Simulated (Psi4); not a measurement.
**C3H6O (oxetane) at TPSS/6-31G(d) (spherical functions)**

Aim: the vertical ionisation energy of C3H6O (oxetane) at TPSS/6-31G* (spherical functions), from 2 runs. 

The calculation is run with Psi4 1.11.

**What was measured.**

From NIST CCCBDB, for the gas: dipole moment 1.94 D.

How close the calculation comes is told below.

### Step 1. The molecule

C3H6O: 10 atoms, total charge 0, spin state singlet. SMILES: `C1COC1`. The coordinates come from a PBE0-D4/def2-TZVP relaxation.

Bond lengths: C1–C2 1.532 Å, C2–O3 1.434 Å, C1–C4 1.532 Å, O3–C4 1.434 Å, C1–H5 1.089 Å, C1–H6 1.089 Å, C2–H7 1.095 Å, C2–H8 1.095 Å, C4–H9 1.095 Å, C4–H10 1.095 Å. Some angles: C1–C2–O3 91.9°, C2–C1–C4 84.4°, C2–O3–C4 91.7°, C1–C4–O3 91.9°, C1–C2–H7 115.7°, C1–C2–H8 115.8°, O3–C2–H7 111.7°, O3–C2–H8 111.8°, C2–C1–H5 115.3°, C2–C1–H6 115.5°.

### Step 2. Energy and gradient at TPSS/6-31G(d) (spherical functions)

The input, input.json:

```json
{
 "schema_name": "qcschema_input",
 "schema_version": 1,
 "molecule": {
  "schema_name": "qcschema_molecule",
  "schema_version": 2,
  "symbols": ["C", "C", "O", "C", "H", "H", "H", "H", "H", "H"],
  "geometry": [-1.13219161, 0.9784057, -0.14208851, -0.79251334, -1.88422702, 0.11578352, 1.90537306, -1.64778449, 0.20754862, 1.75750199, 1.05025309, 0.0034393, -1.93732833, 1.6097254, -1.92774741, -2.12000815, 1.89634017, 1.41247579, -1.54793136, -2.72371896, 1.84966393, -1.40931995, -3.01522811, -1.50297478, 2.54778545, 1.98956036, 1.66921398, 2.72865114, 1.74667386, -1.68531445],
  "molecular_charge": 0,
  "molecular_multiplicity": 1,
  "fix_symmetry": "c1"
 },
 "driver": "gradient",
 "model": {
  "method": "tpss",
  "basis": "6-31G*"
 },
 "keywords": {
  "reference": "rks",
  "puream": true,
  "e_convergence": 1e-09,
  "d_convergence": 1e-08,
  "scf_type": "pk",
  "dft_radial_points": 99,
  "dft_spherical_points": 590,
  "scf_properties": ["WIBERG_LOWDIN_INDICES", "MULLIKEN_CHARGES", "DIPOLE"]
 }
}
```

On the command line:

```bash
psi4 --qcschema input.json -n 1 --memory 2200MB
```

stdout:

```text
[...]
  Running in c1 symmetry.
[...]
  Nuclear repulsion =  128.774432090126879
[...]
  Multiplicity = 1
[...]
  Nalpha       = 16
  Nbeta        = 16
[...]
    Number of basis functions: 68
[...]
   @RKS iter   1:  -192.87166338651616   -1.10398e-01   1.03465e-02 ADIIS/DIIS
[...]
   @RKS iter  10:  -193.13377666343473   -6.25278e-12   7.19149e-09 DIIS
[...]
  @RKS Final Energy:  -193.13377666343473
   => Energetics <=
    Nuclear Repulsion Energy =            128.7744320901268793
    One-Electron Energy =                -516.2237135554418046
    Two-Electron Energy =                 221.5221212396185990
    DFT Exchange-Correlation Energy =     -27.2066164377383970
    Empirical Dispersion Energy =           0.0000000000000000
    VV10 Nonlocal Energy =                  0.0000000000000000
    Total Energy =                       -193.1337766634347304
[...]
 Multipole Moments:
 ------------------------------------------------------------------------------------
     Multipole            Electronic (a.u.)      Nuclear  (a.u.)        Total (a.u.)
 ------------------------------------------------------------------------------------
 L = 1.  Multiply by 2.5417464519 to convert [e a0] to [Debye]
 Dipole X            :          1.6678920           -2.2287680           -0.5608760
 Dipole Y            :         -1.4426070            1.9276437            0.4850367
 Dipole Z            :          0.1760692           -0.2378433           -0.0617741
 Magnitude           :                                                    0.7440824
[...]
  Mulliken Charges: (a.u.)
   Center  Symbol    Alpha    Beta     Spin     Total
       1     C     3.19275  3.19275  0.00000 -0.38550
       2     C     3.00798  3.00798  0.00000 -0.01596
       3     O     4.24132  4.24132  0.00000 -0.48264
       4     C     3.00798  3.00798  0.00000 -0.01596
       5     H     0.41801  0.41801  0.00000  0.16398
       6     H     0.41822  0.41822  0.00000  0.16357
       7     H     0.42857  0.42857  0.00000  0.14287
       8     H     0.42831  0.42831  0.00000  0.14338
       9     H     0.42856  0.42856  0.00000  0.14287
      10     H     0.42831  0.42831  0.00000  0.14338
[...]
  -Total Gradient:
     Atom            X                  Y                   Z
    ------   -----------------  -----------------  -----------------
       1        0.005181221068    -0.004485257587     0.000614685785
       2        0.008117262090     0.004293120035    -0.000046512471
       3       -0.014074206458     0.012175536492    -0.001400102032
       4       -0.003100582175    -0.008624411903     0.000456457969
       5        0.001977991942    -0.001575776917     0.003695770938
       6        0.002374965226    -0.002183449092    -0.003156412437
       7        0.001990636727     0.002063226144    -0.003318899486
       8        0.001680191385     0.002637999397     0.003071275968
       9       -0.001892972879    -0.002403220320    -0.003152178221
      10       -0.002259025963    -0.001893646177     0.003240833660
[...]
```

Wall time 31 s (1 thread of Intel Xeon 6975P-C (Granite Rapids), shared host); peak memory 1.5 GiB.

### Step 3. The doublet cation at the same level

The input, c3h6o.xyz:

```xyz
10
C3H6O
C     -0.599130     0.517750    -0.075190
C     -0.419380    -0.997090     0.061270
O      1.008280    -0.871970     0.109830
C      0.930030     0.555770     0.001820
H     -1.025190     0.851830    -1.020120
H     -1.121860     1.003500     0.747450
H     -0.819130    -1.441330     0.978800
H     -0.745780    -1.595590    -0.795340
H      1.348230     1.052830     0.883310
H      1.443940     0.924300    -0.891830
```

The input, c3h6o.py:

```python
import psi4

psi4.set_memory('2200 MB')
psi4.set_num_threads(1)
psi4.core.set_output_file('c3h6o.out', False)

with open('c3h6o.xyz') as f:
    atoms = ''.join(f.readlines()[2:])
geom = psi4.geometry('1 2\n' + atoms + 'symmetry c1')

options = {'basis': '6-31G*', 'reference': 'uks', 'puream': True, 'e_convergence': 1e-09, 'd_convergence': 1e-08, 'scf_type': 'pk', 'dft_radial_points': 99, 'dft_spherical_points': 590, 'maxiter': 100}
psi4.set_options(options)

result, w = psi4.gradient('tpss', return_wfn=True)
psi4.oeprop(w, 'DIPOLE', 'QUADRUPOLE', 'WIBERG_LOWDIN_INDICES')
print('gradient / Eh bohr^-1')
print(result.np.round(6))
print(f'energy = {w.energy():.10f} Eh')
```

On the command line:

```bash
python c3h6o.py
```

c3h6o.out:

```text
[...]
  Running in c1 symmetry.
[...]
  Nuclear repulsion =  128.774432063293631
[...]
  Multiplicity = 2
[...]
  Nalpha       = 16
  Nbeta        = 15
[...]
    Number of basis functions: 68
[...]
   @UKS iter   1:  -192.64276554514575    1.18500e-01   8.11525e-03 DIIS/ADIIS
[...]
   @UKS iter  15:  -192.79864588471673   -3.41061e-13   4.52654e-09 DIIS
[...]
   @S^2 Observed:                7.530308118E-01
[...]
  @UKS Final Energy:  -192.79864588471673
   => Energetics <=
    Nuclear Repulsion Energy =            128.7744320632936308
    One-Electron Energy =                -507.3805929836412361
    Two-Electron Energy =                 212.6347676589528533
    DFT Exchange-Correlation Energy =     -26.8272526233219502
    Empirical Dispersion Energy =           0.0000000000000000
    VV10 Nonlocal Energy =                  0.0000000000000000
    Total Energy =                       -192.7986458847167341
[...]
  -Total Gradient:
     Atom            X                  Y                   Z
    ------   -----------------  -----------------  -----------------
       1       -0.003326929474     0.002829450429    -0.001446556507
       2        0.014655980947    -0.024156516680     0.003420615585
       3       -0.014023688156     0.012112901873    -0.001937758526
       4        0.026093555209    -0.011002476847     0.002924380685
       5        0.002648186987    -0.002124394404     0.004575617406
       6        0.003116027953    -0.002842422367    -0.003547413875
       7       -0.003254953309     0.010131501033    -0.006135133926
       8       -0.003738137070     0.011195115674     0.003812579304
       9       -0.010717416698     0.001546002890    -0.005810991470
      10       -0.011456302966     0.002314216655     0.004149334432
[...]
 Multipole Moments:
 ------------------------------------------------------------------------------------
     Multipole            Electronic (a.u.)      Nuclear  (a.u.)        Total (a.u.)
 ------------------------------------------------------------------------------------
 L = 1.  Multiply by 2.5417464519 to convert [e a0] to [Debye]
 Dipole X            :          1.8263345           -2.2287680           -0.4024336
 Dipole Y            :         -1.5793151            1.9276437            0.3483286
 Dipole Z            :          0.2023336           -0.2378433           -0.0355097
 Magnitude           :                                                    0.5334290
 L = 2.  Multiply by 1.3450342976 to convert [e a0^2] to [Debye ang]
 Quadrupole XX       :        -93.9364218           80.8739172          -13.0625046
 Quadrupole XY       :         -0.8063486            3.5225912            2.7162426
[...]
```

On the terminal:

```text
gradient / Eh bohr^-1
[[-0.003327  0.002829 -0.001447]
 [ 0.014656 -0.024157  0.003421]
 [-0.014024  0.012113 -0.001938]
 [ 0.026094 -0.011002  0.002924]
 [ 0.002648 -0.002124  0.004576]
 [ 0.003116 -0.002842 -0.003547]
 [-0.003255  0.010132 -0.006135]
 [-0.003738  0.011195  0.003813]
 [-0.010717  0.001546 -0.005811]
 [-0.011456  0.002314  0.004149]]
energy = -192.7986458847 Eh
```

Run time: 65 s. Hardware: 1 thread of Intel Xeon 6975P-C (Granite Rapids), shared host; peak memory 1.5 GiB.

### Step 4. Outcome

Level: TPSS/6-31G* (spherical functions).

| quantity | value |
| --- | --- |
| singlet C3H6O: total energy | -193.13378 Eh |
| singlet C3H6O: dipole moment | 1.89 D |
| singlet C3H6O: HOMO energy | -5.31 eV |
| singlet C3H6O: LUMO energy | 1.91 eV |
| singlet C3H6O: HOMO–LUMO gap | 7.22 eV |
| singlet C3H6O: largest force on an atom | 0.960 eV/Å |
| doublet cation: total energy | -192.79865 Eh |
| doublet cation: HOMO energy (highest over α and β) | -14.29 eV |
| doublet cation: LUMO energy (lowest over α and β) | -12.80 eV |
| doublet cation: ⟨S²⟩ | 0.753 |
| doublet cation: largest force on an atom | 1.464 eV/Å |
| vertical ionisation energy (to the doublet cation) | 9.119 eV |

In words: Removing an electron at fixed nuclei costs 9.12 eV (210 kcal/mol). The largest force (singlet C3H6O) is 0.96 eV/Å: the shape isn't a stationary point for this species at this level. −ε(HOMO) before ionisation, 5.31 eV, is 3.81 eV below this ionisation energy. At TPSS/6-31G*: The measured dipole moment is 1.94 D (NIST CCCBDB); the computed value is 0.05 D (2.5 %) too low.
